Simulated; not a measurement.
# The cluster TiS2+ (doublet): reading failed and doubtful runs

Aim: try 3 inputs for the cluster TiS2+ (doublet) as typed, read how each ends, and find what has to change.

The runs use an electronic-structure code, Gaussian basis; the settings change from run to run.

**1. The geometry**

The structure was relaxed beforehand with PBE0-D4 in a triple-zeta def2 set.

3 atoms, charge 1, spin multiplicity 2.

Atoms are counted from 1 here; the program's logs count them from 0.

Bond lengths: Ti1–S2 2.292 Å, Ti1–S3 2.292 Å, S2–S3 1.999 Å. Angles: S2–Ti1–S3 51.7°, Ti1–S2–S3 64.1°, Ti1–S3–S2 64.1°.

Coordinates:

```xyz
3

Ti   -1.3621    0.1861   -0.0051
S     0.5492   -1.0640   -0.1946
S     0.8130    0.8779    0.1997
```

**2. Try 1**

Contents of in.yaml:

```yaml
crystal:
  periodic: [false, false, false]
  atoms:
    - {symbol: Ti, position_ang: [-1.362150, 0.186089, -0.005083]}
    - {symbol: S, position_ang: [0.549175, -1.063969, -0.194583]}
    - {symbol: S, position_ang: [0.812985, 0.877880, 0.199666]}
basis:
  gaussian: {orbitals: cc-pVDZ, fitting: {mean_field: cc-pVTZ-jkfit}}
total_charge: 1
magnetization: {spin_polarized: false, initial_magnetization: 1}
hamiltonian: {xc: {name: B3LYP5}}
scf: {omitted_lower_state_checks: [starts]}
```

The run is started by

```
> dft run in.yaml --threads 4 --pin off --events-out ev --progress --plain --max-ram 3916MiB
```

The program printed:

```text
Functional definition: B3LYP5
  name "B3LYP5"
  cite "Stephens, Devlin, Chabalowski & Frisch, J. Phys. Chem. 98, 11623 (1994) doi:10.1021/j100096a001"
  cite "Becke, Phys. Rev. A 38, 3098 (1988) doi:10.1103/PhysRevA.38.3098"
  cite "Lee, Yang & Parr, Phys. Rev. B 37, 785 (1988) doi:10.1103/PhysRevB.37.785"
  cite "Vosko, Wilk & Nusair, Can. J. Phys. 58, 1200 (1980) doi:10.1139/p80-159"
  parameter a0 = 0.2
  parameter ax = 0.72
  parameter ac = 0.81
  exchange = (1 - a0 - ax)*slater_x + ax*b88_x + a0*exact_x
  correlation = (1 - ac)*vwn5_c + ac*lyp_c
these checks for a lower state are left out or cut short: starts
Error: <dir> the basis set cc-pVTZ-JKFIT has no functions for Ti
```

Wall time 0.05 s (4 threads of Intel Xeon Platinum 8375C at 2.90GHz, shared host).

**Diagnosis.** The program refused the input. The fitting set named has no entry for an element of this molecule. Cure: leave the fitting key out, or name a set that covers all elements and suits the basis.

**3. Try 2**

Contents of in.yaml:

```yaml
crystal:
  periodic: [false, false, false]
  atoms:
    - {symbol: Ti, position_ang: [-1.362150, 0.186089, -0.005083]}
    - {symbol: S, position_ang: [0.549175, -1.063969, -0.194583]}
    - {symbol: S, position_ang: [0.812985, 0.877880, 0.199666]}
basis:
  gaussian: {orbitals: cc-pVTZ, final_grid: {core_spheres: 1, valence_spheres: 1, degree: 3}}
total_charge: 1
magnetization: {spin_polarized: true, initial_magnetization: 1}
hamiltonian: {xc: {name: wB97M-V}}
scf: {omitted_lower_state_checks: [starts]}
```

The command is unchanged.

The program printed, cut to the lines that bear on the results:

```text
Functional definition: wB97M-V
  name "wB97M-V"
  cite "Mardirossian & Head-Gordon, J. Chem. Phys. 144, 214110 (2016) doi:10.1063/1.4952647"
  cite "Becke, J. Chem. Phys. 107, 8554 (1997) doi:10.1063/1.475007"
  cite "Vydrov & Van Voorhis, J. Chem. Phys. 133, 244103 (2010) doi:10.1063/1.3521275"
  # Of w^i u^j: cxij and so on, Table III.
[...]
  gx(w, u) = 1 - cx + cx01*u + cx10*w
  gss(w, u) = css00 + css04*u^4 + css10*w + css20*w^2 + css43*w^4*u^3
  gos(w, u) = cos00 + cos10*w + (cos20 + cos21*u)*w^2 + (cos60 + cos61*u)*w^6
[...]
      + integral(e_c_pw_mod_opposite_spin*gos(b97_w_opposite, b97_u_opposite)) + vv10(b, c)
[...]
1108 factors; their error is unknown
186 factors; integrals over basis functions are off by at most 2.3e-4 eV
[...]
a density is far from that of the atoms, so the factors are made again for it
974 factors; integrals over basis functions are off by at most 7.1e-4 eV
199 factors; integrals over basis functions are off by at most 1.7e-4 eV
[...]
mean field -44925.38883486 eV, -1650.9775881588 hartree, gradient 1.2e-5 eV, S^2 1.121211; 0 other end points of the search recorded, 0 dependent functions left out
reference -44925.38902686 eV, -1650.9775952146 hartree; 27, 26 occupied and 109, 110 virtual orbitals, 974 factors
Total energy: -44925.38902686 eV, -1650.9775952146 hartree
Checks for a lower state left out: starts
```

It took 29 s on 4 threads of Intel Xeon Platinum 8375C at 2.90GHz, shared host; peak memory 0.61 GiB.

Diagnosis: It ended without an error, which proves nothing about the input. The integration grid is far too coarse. Its energy carries the error of the grid. To mend it, drop final_grid and take the default grid.

**4. Try 3**

Contents of in.yaml:

```yaml
crystal:
  periodic: [false, false, false]
  atoms:
    - {symbol: Ti, position_ang: [-2.574091, 0.351658, -0.009605]}
    - {symbol: S, position_ang: [1.037790, -2.010611, -0.367710]}
    - {symbol: S, position_ang: [1.536319, 1.658953, 0.377315]}
basis:
  gaussian: {orbitals: pcseg-2}
total_charge: 1
magnetization: {spin_polarized: true, initial_magnetization: 1}
hamiltonian: {xc: {name: wPBEh}, pseudopotentials: {relativity: scalar}}
scf: {omitted_lower_state_checks: [starts]}
output: {forces: true}
```

Launched as before.

The program printed, cut to the lines that bear on the results:

```text
Functional definition: wPBEh
  name "wPBEh"
  cite "Heyd, Scuseria & Ernzerhof, J. Chem. Phys. 118, 8207 (2003) doi:10.1063/1.1564060"
  cite "Krukau, Vydrov, Izmaylov & Scuseria, J. Chem. Phys. 125, 224106 (2006) doi:10.1063/1.2404663"
  cite "Heyd & Scuseria, J. Chem. Phys. 120, 7274 (2004) doi:10.1063/1.1668634"
  cite "Ernzerhof & Perdew, J. Chem. Phys. 109, 3313 (1998) doi:10.1063/1.476928"
  cite "Perdew, Burke & Ernzerhof, Phys. Rev. Lett. 77, 3865 (1996) doi:10.1103/PhysRevLett.77.3865"
  parent pbe
[...]
1081 factors; their error is unknown
63 factors; integrals over basis functions are off by at most 4.8e-6 eV
[...]
mean field -44915.77448872 eV, -1650.6242674549 hartree, gradient 1.6e-6 eV, S^2 3.761614; 0 other end points of the search recorded, 0 dependent functions left out
[...]
reference -44915.77453773 eV, -1650.6242692560 hartree; 27, 26 occupied and 97, 98 virtual orbitals, 1081 factors
WARN: the results are in doubt because the forces break the atoms' symmetry
Total energy: -44915.77453773 eV, -1650.6242692560 hartree
Relativity: scalar
Atom 0 at    -2.574091     0.351658    -0.009605 Å, force     0.413828    -0.130642    -0.013191 eV/Å
Atom 1 at     1.037790    -2.010611    -0.367710 Å, force    -0.274450     0.142163     0.019787 eV/Å
Atom 2 at     1.536319     1.658953     0.377315 Å, force    -0.139377    -0.011521    -0.006597 eV/Å
Dipole moment:    -1.872233     0.309370     0.003671 e Å
In doubt: the forces break the atoms' symmetry
Checks for a lower state left out: starts
```

Run time: 38 s. Hardware: 4 threads of Intel Xeon Platinum 8375C at 2.90GHz, shared host.

What is wrong: The run converged, but a converged run isn't a right one. The coordinates are in bohr but typed as ångström. The shortest distance is 3.78 Å (S2–S3), against 2.00 Å in the relaxed molecule. Its energy is no property of the relaxed molecule. Cure: take the coordinates from the file in ångström.

**5. How the tries ended**

```
try            level      ended                                                               cause    time
  1   B3LYP5/cc-pVDZ    refused  the fitting set named has no entry for an element of this molecule  0.05 s
  2  wB97M-V/cc-pVTZ  converged                              the integration grid is far too coarse    29 s
  3    wPBEh/pcseg-2  converged                   the coordinates are in bohr but typed as ångström    38 s
```

1 refused, 2 converged. A refusal costs next to no computing time. The dangerous case is the input that converges on a wrong geometry, charge, spin, basis or grid: often only a look at the input shows it.
